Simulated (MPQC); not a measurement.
**SVWN5/def2-TZVPP run of O3 (ozone)**

What is the vertical singlet–triplet gap of O3 (ozone) at SVWN5/def2-TZVPP? 

The results are computed with MPQC 2.3.1.

6 further runs of the same task are left out: 3 that didn't finish, 3 set aside as unsound or not needed.

**What is known from experiment.**

Q: Where does the antisymmetric stretch lie?
A: Infrared absorption in solid neon puts ν₃ at 1039 cm⁻¹ at 6.3 K [2] and at 1040.0 cm⁻¹ at 6.5 K [3]. Ozone formed when fragments of H₂O were deposited on a substrate at 10 K absorbs at 1040 cm⁻¹ [1]. These values agree within 1 cm⁻¹, although the surroundings differ.

Q: And the symmetric stretch?
A: A weak band at 1107 cm⁻¹, seen in neon at 6.3 K after laser vaporization of amorphous Mg₂SiO₄, is assigned to ν₁; the ν₁ + ν₃ combination was not seen [2].

Q: Can these bands be compared with harmonic frequencies?
A: Not directly. They are anharmonic fundamentals, and the harmonic values lie higher, by some 50 cm⁻¹ for ν₃ and 30 cm⁻¹ for ν₁.

Q: What are the rotational constants?
A: For gaseous ¹⁷O₃, high-resolution infrared spectra give A = 3.2955, B = 0.4154 and C = 0.3682 cm⁻¹ [4]. For ¹⁶O₃ the same paper quotes 3.5000, 0.4413 and 0.3909 cm⁻¹ from earlier work [4]. Both sets belong to the (001) state, with one quantum in ν₃, and so describe neither the ground state nor the equilibrium geometry. The heavier isotope accounts for the smaller constants of ¹⁷O₃.

Q: Where is the strong ultraviolet absorption?
A: The Hartley band was found at 257 nm in ozone ice, made at 22 K by irradiating a 1:1 mixture of solid O₂ and N₂ with 1 keV electrons [5]. This is a value for a molecular solid, not for the free molecule.

Sources

[1] "Water Formation through a Quantum Tunneling Surface Reaction, OH + H2, at 10 K" (2012, arXiv:1202.1035)
[2] "Cold condensation of dust in the ISM" (2015, arXiv:1502.00388)
[3] "Separate silicate and carbonaceous solids formed from mixed atomic and molecular species diffusing in neon ice" (2020, arXiv:2002.10728)
[4] "High Resolution Infrared Spectroscopy in Support of Ozone Atmospheric Monitoring and Validation of the Potential Energy Function" (2022, doi:10.3390/molecules27030911)
[5] "Vacuum ultraviolet photoabsorption spectroscopy of space-related ices: 1 keV electron irradiation of nitrogen- and oxygen-rich ices" (2020, arXiv:2008.01783)

This is context; the session makes no direct comparison.

**1. The system as given**

The species is O3 (3 atoms), meant as a singlet with charge 0. SMILES: `O=[O+][O-]`. The shape is that of a PBE0-D4/def2-TZVP optimisation.

Bond lengths: O1–O2 1.238 Å, O2–O3 1.238 Å. Angles: O1–O2–O3 118.4°.

**2. The energy at SVWN5/def2-TZVPP**

input.in

```
% O3
molecule<Molecule>: (
    symmetry = c1
    unit = bohr
    { atoms geometry } = {
        O  [ 1.60381056 -1.01270423 0.77384285 ]
        O  [ -0.43255831 -0.60017702 -0.30122234 ]
        O  [ -1.17125225 1.61288125 -0.47262050 ]
    }
)
basis<GaussianBasisSet>: (
    name = "def2-TZVPP"
    molecule = $:molecule
    basisdir = "."
    puream = yes
)
mpqc: (
    checkpoint = no
    savestate = no
    restart = no
    do_energy = yes
    do_gradient = no
    optimize = no
    mole<CLKS>: (
        molecule = $:molecule
        basis = $:basis
        total_charge = 0
        memory = 1000000000
        print_evals = yes
        print_npa = yes
        maxiter = 120
        value_accuracy = 1e-08
        functional<StdDenFunctional>: ( name = "SVWN5" )
        integrator<RadialAngularIntegrator>: ( grid = xfine )
        guess_wavefunction<ExtendedHuckelWfn>: (
            molecule = $:molecule
            total_charge = 0
            multiplicity = 1
            basis<GaussianBasisSet>: (
                name = "STO-3G"
                molecule = $:molecule
            )
        )
    )
)
```

The basis set def2-TZVPP is read from a file made from the Basis Set Exchange's data (not shown).

Run with:

```console
$ mpqc -o input.out input.in
```

Log:

```text
MPQC: Massively Parallel Quantum Chemistry
[...]
  CLSCF::init: total charge = 0
[...]
  nbasis = 93
[...]
  Integrated electron density error = 0.000022813591
  iter     1 energy = -208.3125187607 delta = 5.41864e-02
  Integrated electron density error = 0.000022833199
  iter     2 energy = -222.3488431276 delta = 4.69079e-02
[...]
  Integrated electron density error = -0.000000069919
  iter    13 energy = -223.9617621488 delta = 1.47919e-06
  Integrated electron density error = -0.000000069918
  iter    14 energy = -223.9617621516 delta = 7.76899e-07
  Integrated electron density error = -0.000000069917
  iter    15 energy = -223.9617621517 delta = 8.05069e-08
  Integrated electron density error = -0.000000069918
  iter    16 energy = -223.9617621517 delta = 1.34890e-08
[...]
  LUMO is    13   A =  -0.222843
  total scf energy = -223.9617621517
Value of the MolecularEnergy: -223.9617621517
[...]
        symmetry = c1
[...]
```

Wall time 34 s (1 thread of Intel Xeon Platinum 8259CL at 2.50GHz (Skylake/Cascade Lake), shared host); peak memory 0.5 GiB.

**3. The triplet at the same level**

job.in

```
molecule<Molecule>: (
   symmetry = c1
   unit = angstrom
   { atoms geometry } = {
      O  [ 0.848700    -0.535900     0.409500 ]
      O  [ -0.228900    -0.317600    -0.159400 ]
      O  [ -0.619800     0.853500    -0.250100 ]
   }
)
basis<GaussianBasisSet>: (
   name = "def2-TZVPP"
   molecule = $:molecule
   basisdir = "."
   puream = yes
)
mpqc: (
   checkpoint = no
   savestate = no
   restart = no
   do_energy = yes
   do_gradient = no
   optimize = no
   mole<UKS>: (
      molecule = $:molecule
      basis = $:basis
      total_charge = 0
      multiplicity = 3
      memory = 1000000000
      print_evals = yes
      print_npa = yes
      maxiter = 120
      value_accuracy = 1e-08
      functional<StdDenFunctional>: ( name = "SVWN5" )
      integrator<RadialAngularIntegrator>: ( grid = xfine )
      guess_wavefunction<ExtendedHuckelWfn>: (
         molecule = $:molecule
         total_charge = 0
         multiplicity = 3
         basis<GaussianBasisSet>: (
            name = "STO-3G"
            molecule = $:molecule
         )
      )
   )
)
```

The basis set def2-TZVPP is read from a file made from the Basis Set Exchange's data (not shown).

Run with:

```console
$ mpqc job.in > job.out
```

Log, cut to the lines that bear on the results:

```text
MPQC: Massively Parallel Quantum Chemistry
[...]
  USCF::init: total charge = 0
[...]
  Integrated electron density error = -0.000256283342
  iter     1 energy = -203.2114684106 delta = 1.26692e-01
  Integrated electron density error = 0.000073740858
  iter     2 energy = -221.8637878734 delta = 1.19547e-01
[...]
  Integrated electron density error = -0.000000067365
  iter    53 energy = -223.9027174791 delta = 1.79897e-08
  Integrated electron density error = -0.000000067365
  iter    54 energy = -223.9027174791 delta = 1.45799e-08
  Integrated electron density error = -0.000000067365
  iter    55 energy = -223.9027174791 delta = 1.00392e-08
  Integrated electron density error = -0.000000067365
  iter    56 energy = -223.9027174791 delta = 2.40859e-08
[...]
  <S^2>      = 2.003177
  total scf energy = -223.9027174791
Value of the MolecularEnergy: -223.9027174791
[...]
        symmetry = c1
[...]
        nbasis = 93
[...]
      nalpha = 13
      nbeta = 11
[...]
```

Wall time 2.7 min (1 thread of Intel Xeon Platinum 8259CL at 2.50GHz (Skylake/Cascade Lake), shared host); peak memory 0.51 GiB.

**4. Outcome**

At SVWN5/def2-TZVPP:

| quantity | value |
| --- | --- |
| singlet: total energy | -223.96176 Eh |
| singlet: HOMO energy | -7.92 eV |
| singlet: LUMO energy | -6.06 eV |
| singlet: HOMO–LUMO gap | 1.86 eV |
| triplet: total energy | -223.90272 Eh |
| triplet: ⟨S²⟩ | 2.003 |
| vertical energy of the triplet above the singlet | 1.607 eV |

What this shows: At this shape the triplet lies 1.61 eV (37 kcal/mol) above the singlet.
